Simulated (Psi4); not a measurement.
**S2O (Disulfur monoxide): SVWN5/def2-TZVP**

Aim: the energy change on altering one bond length of S2O (Disulfur monoxide) at SVWN5/def2-TZVP, from 2 runs. 

Program for the calculation: Psi4 1.11.

**The experiment to reproduce.**

NIST CCCBDB quotes, for the gas: dipole moment 1.47 D.

How close the calculation comes is told below.

## (1) The structure to begin with

S2O: 3 atoms, total charge 0, spin state singlet. SMILES: `O=S=S`. The coordinates come from a PBE0-D4/def2-TZVP relaxation.

Bond lengths: O1–S2 1.453 Å, S2–S3 1.880 Å. Angles: O1–S2–S3 117.8°.

## (2) A single-point energy at SVWN5/def2-TZVP

The input, calc.in:

```
memory 2.2 GB

molecule system {
  0 1
  O
  S 1 r2
  S 2 r3 1 a3

  r2 = 1.453022
  r3 = 1.87997
  a3 = 117.77776
  units angstrom
  symmetry c1
}

set basis def2-TZVP
set puream true
set e_convergence 1e-09
set d_convergence 1e-08
set scf_type pk
set dft_radial_points 99
set dft_spherical_points 590

E, wfn = energy('scf', dft_functional={"name": "SVWN5", "x_functionals": {"LDA_X": {}}, "c_functionals": {"LDA_C_VWN": {}}}, return_wfn=True)
oeprop(wfn, 'QUADRUPOLE', 'DIPOLE', 'MULLIKEN_CHARGES', title='SCF')
```

On the command line:

```
$ psi4 -n 1 calc.in calc.out
```

calc.out:

```text
[...]
  Running in c1 symmetry.
[...]
  Nuclear repulsion =  142.341725159711871
[...]
  Multiplicity = 1
[...]
  Nalpha       = 20
  Nbeta        = 20
[...]
    Number of basis functions: 105
[...]
   @RKS iter   1:  -868.19318578042930    2.32511e-01   7.93110e-03 ADIIS/DIIS
[...]
   @RKS iter  14:  -868.41506946763639   -5.91172e-12   1.44155e-09 DIIS
[...]
    Orbital Energies [Eh]
    ---------------------
    Doubly Occupied:
       1A    -87.848455     2A    -87.741217     3A    -18.654509
       4A     -7.762069     5A     -7.669626     6A     -5.816998
       7A     -5.815899     8A     -5.810812     9A     -5.723704
      10A     -5.723352    11A     -5.715673    12A     -1.004641
      13A     -0.755627    14A     -0.551517    15A     -0.423577
      16A     -0.422854    17A     -0.414738    18A     -0.296520
      19A     -0.277375    20A     -0.257797
[...]
  @RKS Final Energy:  -868.41506946763639
   => Energetics <=
    Nuclear Repulsion Energy =            142.3417251597118707
    One-Electron Energy =               -1485.6680032270096490
    Two-Electron Energy =                 531.5868370757409593
    DFT Exchange-Correlation Energy =     -56.6756284760795452
    Empirical Dispersion Energy =           0.0000000000000000
    VV10 Nonlocal Energy =                  0.0000000000000000
    Total Energy =                       -868.4150694676363855
[...]
 Multipole Moments:
 ------------------------------------------------------------------------------------
     Multipole            Electronic (a.u.)      Nuclear  (a.u.)        Total (a.u.)
 ------------------------------------------------------------------------------------
 L = 1.  Multiply by 2.5417464519 to convert [e a0] to [Debye]
 Dipole X            :         -0.1151324            0.0055860           -0.1095464
 Dipole Y            :         -0.5326222           -0.0127019           -0.5453241
 Dipole Z            :         -0.0000000            0.0000000           -0.0000000
 Magnitude           :                                                    0.5562183
 L = 2.  Multiply by 1.3450342976 to convert [e a0^2] to [Debye ang]
 Quadrupole XX       :       -116.9060020           94.8470167          -22.0589853
 Quadrupole XY       :         77.8643589          -77.5784397            0.2859192
[...]
  Mulliken Charges: (a.u.)
   Center  Symbol    Alpha    Beta     Spin     Total
       1     O     4.13773  4.13773  0.00000 -0.27546
       2     S     7.81455  7.81455  0.00000  0.37090
       3     S     8.04772  8.04772  0.00000 -0.09544
   Total alpha = 20.00000, Total beta = 20.00000, Total charge =  0.00000
    Psi4 run time: 0:00:11.17
```

It took 14 s on 1 thread of Intel Xeon at 2.50GHz (Skylake/Cascade Lake), shared host; peak memory 0.55 GiB.

## (3) The distorted shape, same level

The input, job.inp:

```
memory 2200 MB

molecule mol {
  O
  S 1 2.1795
  S 2 1.87997 1 117.77776
  symmetry c1
}

set {
  basis                def2-TZVP
  puream               true
  e_convergence        1e-09
  d_convergence        1e-08
  scf_type             pk
  dft_radial_points    99
  dft_spherical_points 590
}

e_tot, wfn = energy("scf", dft_functional={"name": "SVWN5", "x_functionals": {"LDA_X": {}}, "c_functionals": {"LDA_C_VWN": {}}}, return_wfn=True)
print_variables()
```

On the command line:

```
$ psi4 job.inp job.out -n 1
```

job.out:

```text
[...]
  Running in c1 symmetry.
[...]
  Nuclear repulsion =  122.606835886295514
[...]
  Multiplicity = 1
[...]
  Nalpha       = 20
  Nbeta        = 20
[...]
    Number of basis functions: 105
[...]
   @RKS iter   1:  -867.58770839979991    2.44503e-01   1.11749e-02 DIIS/ADIIS
[...]
   @RKS iter  20:  -868.27332640670102   -2.04636e-12   2.73263e-09 DIIS
[...]
    Orbital Energies [Eh]
    ---------------------
    Doubly Occupied:
       1A    -87.849457     2A    -87.791736     3A    -18.641575
       4A     -7.764903     5A     -7.717302     6A     -5.818801
       7A     -5.817546     8A     -5.815891     9A     -5.771643
      10A     -5.769874    11A     -5.765056    12A     -0.820754
      13A     -0.775533    14A     -0.594096    15A     -0.404918
      16A     -0.377020    17A     -0.375768    18A     -0.273370
      19A     -0.261884    20A     -0.230484
[...]
  @RKS Final Energy:  -868.27332640670102
   => Energetics <=
    Nuclear Repulsion Energy =            122.6068358862955137
    One-Electron Energy =               -1446.2032045530868345
    Two-Electron Energy =                 511.7205299780645191
    DFT Exchange-Correlation Energy =     -56.3974877179742577
    Empirical Dispersion Energy =           0.0000000000000000
    VV10 Nonlocal Energy =                  0.0000000000000000
    Total Energy =                       -868.2733264067010168
[...]
 Multipole Moments:
 ------------------------------------------------------------------------------------
     Multipole            Electronic (a.u.)      Nuclear  (a.u.)        Total (a.u.)
 ------------------------------------------------------------------------------------
 L = 1.  Multiply by 2.5417464519 to convert [e a0] to [Debye]
 Dipole X            :          0.2859910            0.0055860            0.2915771
 Dipole Y            :         -1.4800346           -0.0175814           -1.4976160
 Dipole Z            :          0.0000001            0.0000000            0.0000001
 Magnitude           :                                                    1.5257362
[...]
```

It took 14 s on 1 thread of Intel Xeon at 2.50GHz (Skylake/Cascade Lake), shared host; peak memory 0.55 GiB.

## (4) Results

Level: SVWN5/def2-TZVP.

| quantity | value |
| --- | --- |
| first shape: total energy | -868.41507 Eh |
| first shape: dipole moment | 1.41 D |
| first shape: HOMO energy | -7.02 eV |
| first shape: LUMO energy | -4.84 eV |
| first shape: HOMO–LUMO gap | 2.18 eV |
| distorted shape: total energy | -868.27333 Eh |
| distorted shape: dipole moment | 3.88 D |
| distorted shape: HOMO energy | -6.27 eV |
| distorted shape: LUMO energy | -6.08 eV |
| distorted shape: HOMO–LUMO gap | 0.19 eV |
| energy change with the O1–S2 bond stretched from 1.453 to 2.180 Å | 3.857 eV |

In words: With the O1–S2 bond stretched from 1.453 to 2.180 Å the energy rises by 3.86 eV (372 kJ/mol). The first shape isn't relaxed at this level, so the change isn't measured from a minimum. A restricted reference can't describe the breaking bond well at this length. The measured dipole moment is 1.47 D (NIST CCCBDB); the computed value is 0.06 D (4 %) too low.
